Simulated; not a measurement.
**Question.** Mg₂Si (fluorite or antifluorite type, space group No. 225) is relaxed with DFT-PBE with PAW potentials. What lattice parameters of the conventional cell result?

**Answer.** a = 6.364 Å.

**Question.** Is it a metal or does it have a gap at this level?

**Answer.** A gap of 0.22 eV, indirect.

Measured, for comparison: gap (eV) 0.77 [indirect, Γ–X; temperature not stated; as given in Byungki Ryu, Sungjin Park, Eun-Ae Choi et al., Journal of the Korean Physical Society (2019), arXiv:1905.06140] against 0.22. The calculation is for a static lattice.

Space group Fm-3m (fluorite or antifluorite type). The cell was relaxed with PBE under the symmetry of its start; phonons on a q-mesh show no instability.

Potentials: the later of the program's two PAW sets.
